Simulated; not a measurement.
With DFT-r²SCAN+D4 with PAW potentials, TlCl in the CsCl type structure (Pm-3m) relaxes to a = 3.830 Å. Tl has 8 nearest neighbours from 3.32 Å (cubic); Cl has 8 nearest neighbours from 3.32 Å (cubic). Its formation energy from the elements is -1.14 eV/atom, with no fitted shifts.

The Kohn–Sham gap is 2.49 eV (direct). The valence maximum lies at X and the conduction minimum at X (3 equivalent valleys). The screened hybrid HSE06 puts the gap at 2.82 eV. Gap from r²SCAN+D4 with spin–orbit coupling: 1.93 eV. The electron mass is 0.18, 0.31, 0.31 mₑ (principal values). The hole mass is 0.29, 0.59, 0.59 mₑ (principal values).

Perturbation theory gives ε∞ = 4.97. Letting the ions move raises it to ε0 = 53.6. Born charges are Tl +2.03, Cl -2.03 e. The phonon dispersion is stable (no imaginary branch). Without the LO–TO term the highest mode at Γ lies at 50 cm⁻¹. Bader charges are Tl +0.73, Cl -0.73 e.

Measured, for comparison: ε∞ 4.76 [room temperature; 300 K; as given in arXiv:1907.03971] against 4.97; ε0 32.6 [room temperature; 300 K; as given in arXiv:1907.03971] against 53.6; ΔH_f (eV/atom) -1.06 [room temperature; 298 K; as given in Amanda Wang, Ryan Kingsbury, Matthew McDermott et al., Scientific Reports (2021), doi:10.1038/s41598-021-94550-5] against -1.14. The calculation is for a static lattice.

The r²SCAN+D4 relaxation kept the symmetry of its start. The references are the lowest solids computed at this level, not always the standard phases (solids in place of the gases). Scalar-relativistic: spin–orbit coupling is off unless named, which matters more the heavier the elements.

Potentials: the later of the program's two PAW sets.
